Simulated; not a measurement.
According to plane-wave PAW PBE, PbO₂ in the rutile structure (P4_2/mnm) relaxes to a = 5.082 Å, c = 3.443 Å. Pb has 6 nearest neighbours from 2.21 Å (octahedral); O has 3 nearest neighbours from 2.21 Å (trigonal planar). Against the elements it lies at -0.77 eV/atom, with no fitted shifts.

Electronic character: metallic (no gap).

An equation-of-state fit gives a bulk modulus of 1050 kbar.

Measured, for comparison: a (Å) 4.958 [room temperature; as given in Zenji Hiroi, Progress in Solid State Chemistry (2015), arXiv:1503.02262] against 5.082; c (Å) 3.388 [room temperature; as given in Zenji Hiroi, Progress in Solid State Chemistry (2015), arXiv:1503.02262] against 3.443; ΔH_f (eV/atom) -0.95 [room temperature; 298 K; as given in arXiv:1811.08952] against -0.77. The calculation is for a static lattice.

Symmetry was held in the PBE relaxation. The references are the lowest solids computed at this level, not always the standard phases (solids in place of the gases). Spin–orbit coupling is left out wherever it is not named.

Potentials: the later of the program's two PAW sets.
